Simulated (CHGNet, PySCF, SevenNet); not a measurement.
**How well does each level of theory give the cohesive energy of rock-salt MgS?**

Reference value: 4.04 eV/atom (measured, corrected for zero-point motion; as tabulated in Goldzak et al. (2022), arXiv:2208.04865).

```csv
level (code),value (eV/atom),cell (Å³/atom),error (eV/atom)
CHGNet 0.3.0 (CHGNet),4.03,17.85,-0.01
CHGNet-r²SCAN (CHGNet),4.54,17.51,+0.50
SevenNet-0 (SevenNet),3.76,17.82,-0.28
Hartree–Fock (PySCF),2.83 ± 0.08,18.37,-1.21
MP2 (PySCF),4.35 ± 0.1,17.26,+0.31
```

Leaving aside CHGNet 0.3.0, CHGNet-r²SCAN, SevenNet-0, which can be fitted to such values or carry a doubt: Of these levels MP2 (+0.31 eV/atom) comes nearest. Hartree–Fock (-1.21 eV/atom) lies farthest from it. Neither of these two lands within 0.2 eV/atom.

A ± on a computed value is a rough bar: the spread of its extrapolation, a floor set from checks against published values, or a statistical error. CHGNet 0.3.0, CHGNet-r²SCAN, SevenNet-0: free atoms can lie outside what these potentials were trained on. CHGNet 0.3.0: the energies of CHGNet 0.3.0 hold corrections fitted to measured formation enthalpies. Each level is taken at its own relaxed cell.

Machine-learned potentials (CHGNet 0.3.0, CHGNet-r²SCAN, SevenNet-0) are trained on DFT data, which may include these solids.

Differences are worked out from the printed values.
